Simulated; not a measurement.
# CHMg (doublet): PBE-QIDH, RPA-PBE over a scan of the angle C1–Mg2–H3, 6-31G

Aim: run CHMg (doublet) with these functionals over a scan of the angle C1–Mg2–H3, and hold them against the top wave-function level at the same points.

The runs use an electronic-structure code, Gaussian basis; 6-31G, all electrons in the functionals, frozen cores in the correlation of double hybrids and RPA.

To be run: PBE-QIDH, RPA-PBE, at 72.4°; 89.8°; 108.9°; 124.6°; 137.7°; 161.7°; 180.0°.

29 further runs of the same task are left out: 12 for a known fault of the program, 14 that didn't finish, 3 set aside as unsound or not needed. Runs told in other sessions of the task aren't counted.

## Step 1: The geometry

The geometry derives from a PBE0/def2-TZVP stationary point (not a proven minimum). One angle is set to the value named; bond lengths are kept.

3 atoms, charge 0, spin multiplicity 2.

Atoms are counted from 1 here; the program's logs count them from 0.

Bond lengths: C1–Mg2 2.097 Å, Mg2–H3 1.697 Å. Angles: C1–Mg2–H3 180.0°.

No dispersion term is added.

The geometry shown and the zero of energy belong to the point 180.0°. The yardstick, FCI, and other wave-function levels (R restricted, U unrestricted, valence and pair active spaces) come from earlier runs.

## Step 2: PBE-QIDH, 72.4°

Input file in.yaml:

```yaml
crystal:
  periodic: [false, false, false]
  atoms:
    - {symbol: C, position_ang: [1.110635, 0.000000, 0.866979]}
    - {symbol: Mg, position_ang: [-0.581497, 0.000000, -0.371474]}
    - {symbol: H, position_ang: [0.787523, 0.000000, -1.373445]}
basis:
  gaussian: {orbitals: 6-31G}
magnetization: {spin_polarized: true, initial_magnetization: 1}
hamiltonian: {xc: {name: PBE-QIDH}}
correlation: {electrons: outside_noble_gas}
```

Command:

```sh
$ dft run in.yaml --threads 1 --pin off --events-out ev --progress --plain --max-ram 2393MiB
```

The program printed:

```text
Functional definition: PBE-QIDH
  name "PBE-QIDH"
  cite "Brémond, Sancho-García, Pérez-Jiménez & Adamo, J. Chem. Phys. 141, 031101 (2014) doi:10.1063/1.4890314"
  cite "Perdew, Burke & Ernzerhof, Phys. Rev. Lett. 77, 3865 (1996) doi:10.1103/PhysRevLett.77.3865"
  parameter a = 3^(-1/3)
  parameter c = 1/3
  exchange = (1 - a)*pbe_x + a*exact_x
  correlation = (1 - c)*pbe_c + c*(mp2_os + mp2_ss)
291 factors; integrals over basis functions are off by at most 1.1e-4 eV
mean field evaluation 1: about -6479.5195 eV, gradient 7.5e0 eV
mean field evaluation 2: about -6479.5346 eV, gradient 7.5e0 eV
mean field evaluation 4: about -6480.2473 eV, gradient 1.3e0 eV
mean field evaluation 8: about -6480.1996 eV, gradient 3.5e-1 eV
mean field evaluation 16: about -6480.9562 eV, gradient 6.8e-5 eV
mean field evaluation 32: about -6480.8737 eV, gradient 8.5e-1 eV
mean field -6480.95620594 eV, -238.1707476185 hartree, gradient 2.4e-6 eV, S^2 1.600157; 5 other end points of the search recorded, 0 dependent functions left out
6 core orbitals not correlated: weight in the atoms' cores, before any rotation towards them, 1.000 or more for the frozen orbitals, at most 0.000 for the correlated occupied ones
reference -6480.95621938 eV, -238.1707481123 hartree; 4, 3 occupied and 14, 15 virtual orbitals, 291 factors
second order -1.88220526 eV of doubles, -0.00000000 eV of singles
Total energy: -6481.58362113 eV, -238.1938047014 hartree
```

Wall time 2.2 s (1 thread of Arm Neoverse V2, shared host).

From the report: ⟨S²⟩ of the determinant 1.600 (pure doublet: 0.75). The determinant of PBE-QIDH (⟨S²⟩ 1.60) is far from a pure spin state, so its energy mixes those of several spin states; that is harmless only where they are near-degenerate.

## Step 3: PBE-QIDH, 89.8°

Input file in.yaml:

```yaml
crystal:
  periodic: [false, false, false]
  atoms:
    - {symbol: C, position_ang: [0.974902, 0.000000, 1.036184]}
    - {symbol: Mg, position_ang: [-0.510431, 0.000000, -0.443973]}
    - {symbol: H, position_ang: [0.691278, 0.000000, -1.641495]}
basis:
  gaussian: {orbitals: 6-31G}
magnetization: {spin_polarized: true, initial_magnetization: 1}
hamiltonian: {xc: {name: PBE-QIDH}}
correlation: {electrons: outside_noble_gas}
```

Launched as before.

The program printed (excerpt; [...] marks lines left out):

```text
Functional definition: PBE-QIDH
  name "PBE-QIDH"
  cite "Brémond, Sancho-García, Pérez-Jiménez & Adamo, J. Chem. Phys. 141, 031101 (2014) doi:10.1063/1.4890314"
  cite "Perdew, Burke & Ernzerhof, Phys. Rev. Lett. 77, 3865 (1996) doi:10.1103/PhysRevLett.77.3865"
[...]
291 factors; integrals over basis functions are off by at most 1.2e-4 eV
[...]
mean field -6480.91033494 eV, -238.1690618901 hartree, gradient 9.8e-7 eV, S^2 1.562265; 7 other end points of the search recorded, 0 dependent functions left out
6 core orbitals not correlated: weight in the atoms' cores, before any rotation towards them, 1.000 or more for the frozen orbitals, at most 0.000 for the correlated occupied ones
reference -6480.91034846 eV, -238.1690623872 hartree; 4, 3 occupied and 14, 15 virtual orbitals, 291 factors
second order -1.88283195 eV of doubles, -0.00000000 eV of singles
Total energy: -6481.53795911 eV, -238.1921266532 hartree
```

Run time: 2.8 s. Hardware: 1 thread of Arm Neoverse V2, shared host.

From the report: ⟨S²⟩ of the determinant 1.562 (pure doublet: 0.75). The determinant of PBE-QIDH (⟨S²⟩ 1.56) is far from a pure spin state, so its energy mixes those of several spin states; that is harmless only where they are near-degenerate.

## Step 4: PBE-QIDH, 108.9°

Input file in.yaml:

```yaml
crystal:
  periodic: [false, false, false]
  atoms:
    - {symbol: C, position_ang: [0.800210, 0.000000, 1.194336]}
    - {symbol: Mg, position_ang: [-0.418967, 0.000000, -0.511736]}
    - {symbol: H, position_ang: [0.567409, 0.000000, -1.892035]}
basis:
  gaussian: {orbitals: 6-31G}
magnetization: {spin_polarized: true, initial_magnetization: 1}
hamiltonian: {xc: {name: PBE-QIDH}}
correlation: {electrons: outside_noble_gas}
```

Launched as before.

The program printed (excerpt; [...] marks lines left out):

```text
Functional definition: PBE-QIDH
  name "PBE-QIDH"
  cite "Brémond, Sancho-García, Pérez-Jiménez & Adamo, J. Chem. Phys. 141, 031101 (2014) doi:10.1063/1.4890314"
  cite "Perdew, Burke & Ernzerhof, Phys. Rev. Lett. 77, 3865 (1996) doi:10.1103/PhysRevLett.77.3865"
[...]
291 factors; integrals over basis functions are off by at most 1.1e-4 eV
[...]
mean field -6481.27312136 eV, -238.1823940453 hartree, gradient 1.6e-6 eV, S^2 1.609980; 5 other end points of the search recorded, 0 dependent functions left out
6 core orbitals not correlated: weight in the atoms' cores, before any rotation towards them, 1.000 or more for the frozen orbitals, at most 0.000 for the correlated occupied ones
reference -6481.27313548 eV, -238.1823945642 hartree; 4, 3 occupied and 14, 15 virtual orbitals, 291 factors
second order -1.80694570 eV of doubles, -0.00000000 eV of singles
Total energy: -6481.87545072 eV, -238.2045292408 hartree
```

Run time: 2.9 s. Hardware: 1 thread of Arm Neoverse V2, shared host.

From the report: ⟨S²⟩ of the determinant 1.610 (pure doublet: 0.75). The determinant of PBE-QIDH (⟨S²⟩ 1.61) is far from a pure spin state, so its energy mixes those of several spin states; that is harmless only where they are near-degenerate.

## Step 5: PBE-QIDH, 124.6°

Input file in.yaml:

```yaml
crystal:
  periodic: [false, false, false]
  atoms:
    - {symbol: C, position_ang: [0.639771, 0.000000, 1.299713]}
    - {symbol: Mg, position_ang: [-0.334966, 0.000000, -0.556887]}
    - {symbol: H, position_ang: [0.453646, 0.000000, -2.058971]}
basis:
  gaussian: {orbitals: 6-31G}
magnetization: {spin_polarized: true, initial_magnetization: 1}
hamiltonian: {xc: {name: PBE-QIDH}}
correlation: {electrons: outside_noble_gas}
```

Same command.

The program printed (excerpt; [...] marks lines left out):

```text
Functional definition: PBE-QIDH
  name "PBE-QIDH"
  cite "Brémond, Sancho-García, Pérez-Jiménez & Adamo, J. Chem. Phys. 141, 031101 (2014) doi:10.1063/1.4890314"
  cite "Perdew, Burke & Ernzerhof, Phys. Rev. Lett. 77, 3865 (1996) doi:10.1103/PhysRevLett.77.3865"
[...]
291 factors; integrals over basis functions are off by at most 1.1e-4 eV
[...]
mean field -6481.53643232 eV, -238.1920705446 hartree, gradient 2.5e-6 eV, S^2 1.628663; 5 other end points of the search recorded, 0 dependent functions left out
6 core orbitals not correlated: weight in the atoms' cores, before any rotation towards them, 1.000 or more for the frozen orbitals, at most 0.000 for the correlated occupied ones
reference -6481.53644650 eV, -238.1920710655 hartree; 4, 3 occupied and 14, 15 virtual orbitals, 291 factors
second order -1.75339715 eV of doubles, -0.00000000 eV of singles
Total energy: -6482.12091221 eV, -238.2135497844 hartree
```

Run time: 3.3 s. Hardware: 1 thread of Arm Neoverse V2, shared host.

From the report: ⟨S²⟩ of the determinant 1.629 (pure doublet: 0.75). The determinant of PBE-QIDH (⟨S²⟩ 1.63) is far from a pure spin state, so its energy mixes those of several spin states; that is harmless only where they are near-degenerate.

## Step 6: PBE-QIDH, 137.7°

Input file in.yaml:

```yaml
crystal:
  periodic: [false, false, false]
  atoms:
    - {symbol: C, position_ang: [0.496591, 0.000000, 1.369067]}
    - {symbol: Mg, position_ang: [-0.260001, 0.000000, -0.586603]}
    - {symbol: H, position_ang: [0.352120, 0.000000, -2.168839]}
basis:
  gaussian: {orbitals: 6-31G}
magnetization: {spin_polarized: true, initial_magnetization: 1}
hamiltonian: {xc: {name: PBE-QIDH}}
correlation: {electrons: outside_noble_gas}
```

Launched as before.

The program printed (excerpt; [...] marks lines left out):

```text
Functional definition: PBE-QIDH
  name "PBE-QIDH"
  cite "Brémond, Sancho-García, Pérez-Jiménez & Adamo, J. Chem. Phys. 141, 031101 (2014) doi:10.1063/1.4890314"
  cite "Perdew, Burke & Ernzerhof, Phys. Rev. Lett. 77, 3865 (1996) doi:10.1103/PhysRevLett.77.3865"
[...]
291 factors; integrals over basis functions are off by at most 1.0e-4 eV
[...]
mean field -6481.70336330 eV, -238.1982051450 hartree, gradient 3.3e-8 eV, S^2 1.636027; 5 other end points of the search recorded, 0 dependent functions left out
6 core orbitals not correlated: weight in the atoms' cores, before any rotation towards them, 1.000 or more for the frozen orbitals, at most 0.000 for the correlated occupied ones
reference -6481.70337758 eV, -238.1982056698 hartree; 4, 3 occupied and 14, 15 virtual orbitals, 291 factors
second order -1.72025419 eV of doubles, -0.00000000 eV of singles
Total energy: -6482.27679565 eV, -238.2192783950 hartree
```

It took 3.6 s on 1 thread of Arm Neoverse V2, shared host.

From the report: ⟨S²⟩ of the determinant 1.636 (pure doublet: 0.75). The determinant of PBE-QIDH (⟨S²⟩ 1.64) is far from a pure spin state, so its energy mixes those of several spin states; that is harmless only where they are near-degenerate.

## Step 7: PBE-QIDH, 161.7°

Input file in.yaml:

```yaml
crystal:
  periodic: [false, false, false]
  atoms:
    - {symbol: C, position_ang: [0.132375, 0.000000, 1.938468]}
    - {symbol: Mg, position_ang: [-0.201077, 0.000000, -0.131770]}
    - {symbol: H, position_ang: [0.068702, 0.000000, -1.806698]}
basis:
  gaussian: {orbitals: 6-31G}
magnetization: {spin_polarized: true, initial_magnetization: 1}
hamiltonian: {xc: {name: PBE-QIDH}}
correlation: {electrons: outside_noble_gas}
```

The command is unchanged.

The program printed (excerpt; [...] marks lines left out):

```text
Functional definition: PBE-QIDH
  name "PBE-QIDH"
  cite "Brémond, Sancho-García, Pérez-Jiménez & Adamo, J. Chem. Phys. 141, 031101 (2014) doi:10.1063/1.4890314"
  cite "Perdew, Burke & Ernzerhof, Phys. Rev. Lett. 77, 3865 (1996) doi:10.1103/PhysRevLett.77.3865"
[...]
291 factors; integrals over basis functions are off by at most 9.9e-5 eV
[...]
mean field -6481.88582569 eV, -238.2049105139 hartree, gradient 1.3e-9 eV, S^2 1.638399; 6 other end points of the search recorded, 0 dependent functions left out
6 core orbitals not correlated: weight in the atoms' cores, before any rotation towards them, 1.000 or more for the frozen orbitals, at most 0.000 for the correlated occupied ones
reference -6481.88583995 eV, -238.2049110380 hartree; 4, 3 occupied and 14, 15 virtual orbitals, 291 factors
second order -1.68256193 eV of doubles, -0.00000000 eV of singles
Total energy: -6482.44669392 eV, -238.2255220414 hartree
```

Wall time 6 s (1 thread of Arm Neoverse V2, shared host).

From the report: ⟨S²⟩ of the determinant 1.638 (pure doublet: 0.75). The determinant of PBE-QIDH (⟨S²⟩ 1.64) is far from a pure spin state, so its energy mixes those of several spin states; that is harmless only where they are near-degenerate.

## Step 8: PBE-QIDH, 180.0°

Input file in.yaml:

```yaml
crystal:
  periodic: [false, false, false]
  atoms:
    - {symbol: C, position_ang: [0.000000, 0.000000, 1.963452]}
    - {symbol: Mg, position_ang: [0.000000, 0.000000, -0.133469]}
    - {symbol: H, position_ang: [0.000000, 0.000000, -1.829984]}
basis:
  gaussian: {orbitals: 6-31G}
magnetization: {spin_polarized: true, initial_magnetization: 1}
hamiltonian: {xc: {name: PBE-QIDH}}
correlation: {electrons: outside_noble_gas}
```

Same command.

The program printed (excerpt; [...] marks lines left out):

```text
Functional definition: PBE-QIDH
  name "PBE-QIDH"
  cite "Brémond, Sancho-García, Pérez-Jiménez & Adamo, J. Chem. Phys. 141, 031101 (2014) doi:10.1063/1.4890314"
  cite "Perdew, Burke & Ernzerhof, Phys. Rev. Lett. 77, 3865 (1996) doi:10.1103/PhysRevLett.77.3865"
[...]
291 factors; integrals over basis functions are off by at most 9.7e-5 eV
[...]
mean field -6481.92121059 eV, -238.2062108851 hartree, gradient 3.3e-6 eV, S^2 1.637008; 5 other end points of the search recorded, 0 dependent functions left out
6 core orbitals not correlated: weight in the atoms' cores, before any rotation towards them, 1.000 or more for the frozen orbitals, at most 0.000 for the correlated occupied ones
reference -6481.92122499 eV, -238.2062114143 hartree; 4, 3 occupied and 14, 15 virtual orbitals, 291 factors
second order -1.67336581 eV of doubles, -0.00000000 eV of singles
Total energy: -6482.47901359 eV, -238.2267097675 hartree
```

Run time: 2 s. Hardware: 1 thread of Arm Neoverse V2, shared host.

From the report: ⟨S²⟩ of the determinant 1.637 (pure doublet: 0.75). The determinant of PBE-QIDH (⟨S²⟩ 1.64) is far from a pure spin state, so its energy mixes those of several spin states; that is harmless only where they are near-degenerate.

(Part 1 of 2 ends here.)
